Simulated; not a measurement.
# CN (doublet): one geometry, many settings at distance N1–C2 = 1.855 Å

Aim: run CN (doublet) at one geometry under a spread of methods and options, and see what each costs and gives.

The runs use an electronic-structure code, Gaussian basis; the settings change from run to run.

27 further runs of the same task are left out: 7 for a known fault of the program, 17 that didn't finish, 3 set aside as unsound or not needed.

## 1. The geometry

The geometry derives from a PBE0/def2-TZVP stationary point (not a proven minimum). One bond is set to the value named and the two fragments are kept rigid.

2 atoms, charge 0, spin multiplicity 2.

Atoms are counted from 1 here; the program's logs count them from 0.

No contacts short enough for the rule that draws bonds.

Coordinates:

```xyz
2
CN
N     0.0000    0.0000    0.0000
C     0.0000    0.0000    1.8550
```

## 2. CCSD(T) on UHF/6-31G

Input file in.yaml:

```yaml
crystal:
  periodic: [false, false, false]
  atoms:
    - {symbol: N, position_ang: [0.000000, 0.000000, 0.000000]}
    - {symbol: C, position_ang: [0.000000, 0.000000, 1.855000]}
basis:
  gaussian: {orbitals: 6-31G}
magnetization: {spin_polarized: true, initial_magnetization: 1}
correlation: {method: ccsd_t, electrons: all}
scf: {lower_state_search: light}
output: {forces: true}
```

Launch:

```sh
> dft run in.yaml --threads 1 --pin off --events-out ev --progress --plain --max-ram 2393MiB
```

The log of the run (excerpt; [...] marks lines left out):

```text
Functional definition: HF
  name "HF"
  cite "Fock, Z. Phys. 61, 126 (1930) doi:10.1007/BF01340294"
  parent pbe
[...]
259 factors; integrals over basis functions are off by at most 1.8e-4 eV
[...]
mean field -2504.88734374 eV, -92.0529120087 hartree, gradient 2.6e-6 eV, S^2 2.664260; 24 other end points of the search recorded, 0 dependent functions left out
determinant -2504.88734374 eV, -92.0529120087 hartree, with singles and doubles -2507.79802879 eV, -92.1598777114 hartree
determinant -2504.76270508 eV, -92.0483316227 hartree, with singles and doubles -2508.28837537 eV, -92.1778976159 hartree
determinant -2503.96210713 eV, -92.0189101906 hartree, with singles and doubles -2507.66412543 eV, -92.1549568538 hartree
determinant -2503.32041531 eV, -91.9953284513 hartree, with singles and doubles -2507.76290195 eV, -92.1585868238 hartree
determinant -2503.31945134 eV, -91.9952930257 hartree, with singles and doubles -2507.76821941 eV, -92.1587822371 hartree
determinant -2502.84867588 eV, -91.9779923467 hartree, with singles and doubles -2506.81444626 eV, -92.1237317201 hartree
determinant -2502.83790784 eV, -91.9775966287 hartree, with singles and doubles -2506.84798547 eV, -92.1249642634 hartree
determinant -2502.64333964 eV, -91.9704463791 hartree, with singles and doubles -2506.19563014 eV, -92.1009906473 hartree
determinant -2502.54067231 eV, -91.9666734244 hartree, with singles and doubles -2507.12314877 eV, -92.1350763281 hartree
[...]
determinant -2501.53294363 eV, -91.9296400786 hartree, with singles and doubles -2505.32185713 eV, -92.0688800816 hartree
determinant -2501.49605120 eV, -91.9282843066 hartree, with singles and doubles -2507.60286927 eV, -92.1527057315 hartree
determinant -2501.48637989 eV, -91.9279288926 hartree, with singles and doubles -2504.34037378 eV, -92.0328112336 hartree
determinant -2504.88734374 eV, -92.0529120087 hartree, with singles and doubles -2507.94479185 eV, -92.1652711544 hartree
determinant -2504.76270508 eV, -92.0483316227 hartree, with singles and doubles -2508.42297516 eV, -92.1828440668 hartree
determinant -2503.32041531 eV, -91.9953284513 hartree, with singles and doubles -2508.21944091 eV, -92.1753643214 hartree
determinant -2503.31945134 eV, -91.9952930257 hartree, with singles and doubles -2508.22022991 eV, -92.1753933164 hartree
reference -2504.76270508 eV, -92.0483316227 hartree; 7, 6 occupied and 11, 12 virtual orbitals, 259 factors
second order -2.20183301 eV of doubles, -0.00000000 eV of singles
cycle   1  -3.66027277 eV  change   -2.7e-6 eV  update   5.8e-6
[...]
cycle   5  -3.66029842 eV  change   -1.4e-6 eV  update   1.2e-6
perturbative correction -0.17345284 eV, -0.0063742743 hartree
WARN: the results are in doubt because among natural orbitals full CI differs from the method by -0.091 eV
[...]
Total energy: -2508.59645635 eV, -92.1892193830 hartree
Atom 0 at     0.000000     0.000000     0.000000 Å, force    -0.000000    -0.000000     4.850835 eV/Å
Atom 1 at     0.000000     0.000000     1.855000 Å, force    -0.000000     0.000000    -4.850834 eV/Å
Dipole moment:     0.000000    -0.000000     0.184407 e Å
In doubt: among natural orbitals full CI differs from the method by -0.091 eV
```

It took 3.2 s on 1 thread of Arm Neoverse V1, shared host.

From the report: ⟨S²⟩ of the determinant 2.114 (pure doublet: 0.75); correlation -3.8338 eV; T1 0.079; largest double amplitude 0.24. The determinant is far from a pure spin state, so its energy mixes those of several spin states (harmless only where they are near-degenerate, as at dissociation). The program marks this result as in doubt; its last lines say why.

## 3. CASSCF(3,3)/def2-SVPD

Input file in.yaml:

```yaml
crystal:
  periodic: [false, false, false]
  atoms:
    - {symbol: N, position_ang: [0.000000, 0.000000, 0.000000]}
    - {symbol: C, position_ang: [0.000000, 0.000000, 1.855000]}
basis:
  gaussian: {orbitals: def2-SVPD}
magnetization: {spin_polarized: false, initial_magnetization: 1}
correlation: {active_space: {window: {electrons: 3, orbitals: 3}}}
output: {forces: true}
```

The command is unchanged.

The log of the run (excerpt; [...] marks lines left out):

```text
Functional definition: HF
  name "HF"
  cite "Fock, Z. Phys. 61, 126 (1930) doi:10.1007/BF01340294"
  parent pbe
[...]
396 factors; integrals over basis functions are off by at most 1.3e-3 eV
[...]
mean field -2499.75670240 eV, -91.8643644172 hartree, gradient 2.4e-6 eV, S^2 0.750000; 11 other end points of the search recorded, 0 dependent functions left out
reference -2499.75670240 eV, -91.8643644172 hartree; 7, 6 occupied and 33, 34 virtual orbitals, 396 factors
state -2502.34426458 eV, -91.9594555735 hartree
the orbitals are reached from a further start. From the first start the search ends at -2500.89146127 eV, -91.9060660364 hartree
[...]
Total energy: -2502.34426458 eV, -91.9594555735 hartree
Atom 0 at     0.000000     0.000000     0.000000 Å, force     0.000000    -0.000000     6.735309 eV/Å
Atom 1 at     0.000000     0.000000     1.855000 Å, force    -0.000000    -0.000000    -6.735309 eV/Å
Dipole moment:     0.000000    -0.000000     0.154981 e Å
```

It took 2 s on 1 thread of Arm Neoverse V1, shared host.

From the report: 9 determinants; active occupations 1.46, 1.00, 0.54.

## 4. CCSD/6-31++G**

Input file in.yaml:

```yaml
crystal:
  periodic: [false, false, false]
  atoms:
    - {symbol: N, position_ang: [0.000000, 0.000000, 0.000000]}
    - {symbol: C, position_ang: [0.000000, 0.000000, 1.855000]}
basis:
  gaussian: {orbitals: "6-31++G**"}
magnetization: {spin_polarized: false, initial_magnetization: 1}
hamiltonian: {xc: {name: PBE0}}
correlation: {method: ccsd, electrons: outside_noble_gas}
```

The command is unchanged.

The log of the run (excerpt; [...] marks lines left out):

```text
Functional definition: PBE0
  name "PBE0"
  cite "Adamo & Barone, J. Chem. Phys. 110, 6158 (1999) doi:10.1063/1.478522"
  cite "Perdew, Burke & Ernzerhof, Phys. Rev. Lett. 77, 3865 (1996) doi:10.1103/PhysRevLett.77.3865"
  parent pbe
[...]
343 factors; integrals over basis functions are off by at most 8.4e-4 eV
[...]
mean field -2513.64962585 eV, -92.3749199371 hartree, gradient 2.4e-6 eV, S^2 0.750000; 3 other end points of the search recorded, 0 dependent functions left out
[...]
unrestricted determinant -2505.26585437 eV, -92.0668220181 hartree, S^2 2.2760
2 core orbitals not correlated: weight in the atoms' cores, before any rotation towards them, 1.000 or more for the frozen orbitals, at most 0.000 for the correlated occupied ones
reference -2501.33445378 eV, -91.9223457110 hartree; 5, 4 occupied and 31, 32 virtual orbitals, 343 factors
second order -10.06057455 eV of doubles, -0.43139682 eV of singles
cycle   1  -7.90855427 eV  change     1.6e0 eV  update   2.3e-1
[...]
cycle  21  -9.36100860 eV  change   -5.2e-6 eV  update   4.9e-6
WARN: the results are in doubt because among natural orbitals full CI differs from the method by -0.425 eV
Total energy: -2510.69546238 eV, -92.2663564320 hartree
In doubt: among natural orbitals full CI differs from the method by -0.425 eV
```

It took 1.8 s on 1 thread of Arm Neoverse V1, shared host.

From the report: correlation -9.3610 eV; T1 0.077; largest double amplitude 0.24. The orbitals are Kohn-Sham ones, so correlation energy and T1 don't compare with those on Hartree-Fock orbitals. Mind the lines of doubt at the end of the log.

## 5. CISDT/6-31G

Input file in.yaml:

```yaml
crystal:
  periodic: [false, false, false]
  atoms:
    - {symbol: N, position_ang: [0.000000, 0.000000, 0.000000]}
    - {symbol: C, position_ang: [0.000000, 0.000000, 1.855000]}
basis:
  gaussian: {orbitals: 6-31G}
magnetization: {spin_polarized: false, initial_magnetization: 1}
correlation: {active_space: {ras: {orbitals: [4, 1, 11], electrons: 9, max_holes: 3, max_particles: 3}, fixed_orbitals: true}}
scf: {lower_state_search: full}
```

Same command.

The log of the run (excerpt; [...] marks lines left out):

```text
Functional definition: HF
  name "HF"
  cite "Fock, Z. Phys. 61, 126 (1930) doi:10.1007/BF01340294"
  parent pbe
[...]
259 factors; integrals over basis functions are off by at most 1.8e-4 eV
[...]
mean field -2501.56428172 eV, -91.9307917320 hartree, gradient 1.7e-6 eV, S^2 0.750000; 19 other end points of the search recorded, 0 dependent functions left out
reference -2501.56428172 eV, -91.9307917320 hartree; 7, 6 occupied and 11, 12 virtual orbitals, 259 factors
state -2508.25527979 eV, -92.1766813759 hartree
Total energy: -2508.25527979 eV, -92.1766813759 hartree
```

Wall time 1.5 s (1 thread of Arm Neoverse V1, shared host).

From the report: 18,345 determinants.

## 6. CCSDT(Q)/B on UHF/6-31G

Input file in.yaml:

```yaml
crystal:
  periodic: [false, false, false]
  atoms:
    - {symbol: N, position_ang: [0.000000, 0.000000, 0.000000]}
    - {symbol: C, position_ang: [0.000000, 0.000000, 1.855000]}
basis:
  gaussian: {orbitals: 6-31G}
magnetization: {spin_polarized: true, initial_magnetization: 1}
correlation: {method: ccsdt_q_b, electrons: valence}
```

The command is unchanged.

The log of the run (excerpt; [...] marks lines left out):

```text
Functional definition: HF
  name "HF"
  cite "Fock, Z. Phys. 61, 126 (1930) doi:10.1007/BF01340294"
  parent pbe
[...]
406 factors; integrals over basis functions are off by at most 3.5e-8 eV
[...]
mean field -2504.88738654 eV, -92.0529135818 hartree, gradient 2.6e-6 eV, S^2 2.664253; 24 other end points of the search recorded, 0 dependent functions left out
determinant -2504.88738654 eV, -92.0529135818 hartree, with singles and doubles -2507.74695514 eV, -92.1580007894 hartree
determinant -2504.76274101 eV, -92.0483329429 hartree, with singles and doubles -2508.23717766 eV, -92.1760161347 hartree
determinant -2503.96218894 eV, -92.0189131970 hartree, with singles and doubles -2507.61433608 eV, -92.1531271289 hartree
determinant -2503.32049548 eV, -91.9953313973 hartree, with singles and doubles -2507.71149000 eV, -92.1566974696 hartree
[...]
determinant -2504.88738654 eV, -92.0529135818 hartree, with singles and doubles -2507.89418465 eV, -92.1634113740 hartree
determinant -2504.76274101 eV, -92.0483329429 hartree, with singles and doubles -2508.37189136 eV, -92.1809667719 hartree
determinant -2503.32049548 eV, -91.9953313973 hartree, with singles and doubles -2508.16903623 eV, -92.1735119835 hartree
determinant -2503.31953125 eV, -91.9952959627 hartree, with singles and doubles -2508.16984438 eV, -92.1735416823 hartree
2 core orbitals not correlated: weight in the atoms' cores, before any rotation towards them, 1.000 or more for the frozen orbitals, at most 0.000 for the correlated occupied ones
reference -2504.76274101 eV, -92.0483329429 hartree; 5, 4 occupied and 11, 12 virtual orbitals, 406 factors
second order -2.14560298 eV of doubles, -0.00000000 eV of singles
cycle   1  -2.60753396 eV  change   -4.6e-1 eV  update   9.1e-2
[...]
cycle  44  -3.89564599 eV  change   -1.5e-7 eV  update   1.2e-7
perturbative correction -0.04581013 eV, -0.0016834911 hartree
Total energy: -2508.70419712 eV, -92.1931787834 hartree
```

Run time: 6.5 s. Hardware: 1 thread of Arm Neoverse V1, shared host.

From the report: ⟨S²⟩ of the determinant 2.114 (pure doublet: 0.75); correlation -3.9415 eV; T1 0.114; largest double amplitude 0.36. The determinant is far from a pure spin state, so its energy mixes those of several spin states (harmless only where they are near-degenerate, as at dissociation).

## 7. BCCD on ROHF/def2-mTZVP

Input file in.yaml:

```yaml
crystal:
  periodic: [false, false, false]
  atoms:
    - {symbol: N, position_ang: [0.000000, 0.000000, 0.000000]}
    - {symbol: C, position_ang: [0.000000, 0.000000, 1.855000]}
basis:
  gaussian: {orbitals: def2-mTZVP, fitting: {mean_field: def2-universal-jkfit}}
magnetization: {spin_polarized: false, initial_magnetization: 1}
correlation: {method: bccd, electrons: outside_noble_gas}
```

Same command.

The log of the run (excerpt; [...] marks lines left out):

```text
Functional definition: HF
  name "HF"
  cite "Fock, Z. Phys. 61, 126 (1930) doi:10.1007/BF01340294"
  parent pbe
[...]
152 factors; integrals over basis functions are off by at most 4.0e-1 eV
[...]
mean field -2502.75103412 eV, -91.9744040782 hartree, gradient 1.2e-6 eV, S^2 0.750000; 12 other end points of the search recorded, 0 dependent functions left out
[...]
determinant -2502.75103412 eV, -91.9744040782 hartree, with singles and doubles -2510.68383729 eV, -92.2659292179 hartree
determinant -2502.55762555 eV, -91.9672964447 hartree, with singles and doubles -2511.55058973 eV, -92.2977817823 hartree
determinant -2502.13862215 eV, -91.9518983536 hartree, with singles and doubles -2510.76271310 eV, -92.2688278502 hartree
determinant -2501.87583562 eV, -91.9422411268 hartree, with singles and doubles -2508.86000674 eV, -92.1989046814 hartree
[...]
determinant -2502.55762555 eV, -91.9672964447 hartree, with singles and doubles -2511.55059000 eV, -92.2977817922 hartree
determinant -2502.55762555 eV, -91.9672964447 hartree, with singles and doubles -2511.63145075 eV, -92.3007533700 hartree
unrestricted determinant -2505.90937687 eV, -92.0904710337 hartree, S^2 2.6787
2 core orbitals not correlated: weight in the atoms' cores, before any rotation towards them, 1.000 or more for the frozen orbitals, at most 0.000 for the correlated occupied ones
reference -2502.55762555 eV, -91.9672964447 hartree; 5, 4 occupied and 31, 32 virtual orbitals, 152 factors
second order -7.94273705 eV of doubles, -0.07359963 eV of singles
cycle   1  -8.30092941 eV  change    7.7e-1 eV  update   1.8e-1
[...]
cycle  22  -9.28428936 eV  change    2.4e-6 eV  update   1.5e-6
WARN: the results are in doubt because among natural orbitals full CI differs from the method by -0.288 eV
Total energy: -2511.84191491 eV, -92.3084877855 hartree
In doubt: among natural orbitals full CI differs from the method by -0.288 eV
```

Run time: 4.5 s. Hardware: 1 thread of Arm Neoverse V1, shared host.

From the report: correlation -9.2843 eV; largest double amplitude 0.15. Mind the lines of doubt at the end of the log.

## 8. The runs in one table

Where basis and cores are those of an earlier FCI/6-31G run (-2508.7337 eV), and the state is the same kind, the miss against it is given. † marks a result that the program doubts.

```tsv
level	correlated	functions	energy (eV)	from FCI (meV)	time
CCSD(T) on UHF/6-31G †	all	18	-2508.5965		3.2 s
CASSCF(3,3)/def2-SVPD		40	-2502.3443		2 s
CCSD/6-31++G** (on PBE0 orbitals) †	outside noble gas	38	-2510.6955		1.8 s
CISDT/6-31G	outside noble gas	18	-2508.2553	478.4	1.5 s
CCSDT(Q)/B on UHF/6-31G	valence	18	-2508.7042	29.5	6.5 s
BCCD on ROHF/def2-mTZVP †	outside noble gas	38	-2511.8419		4.5 s
```

## 9. What came out

| quantity | value |
| --- | --- |
| runs | 6 |
| quickest | CISDT/6-31G, 1.5 s |
| slowest | CCSDT(Q)/B on UHF/6-31G, 6.5 s |

What this shows: Total energies in different bases, with other cores or another treatment of relativity can't be set against each other. CCSDT(Q)/B on UHF/6-31G took 4 times as long as CISDT/6-31G; the jobs differ in more than the method. Among the correlated runs with a miss given, it spans +30 to +478 meV.
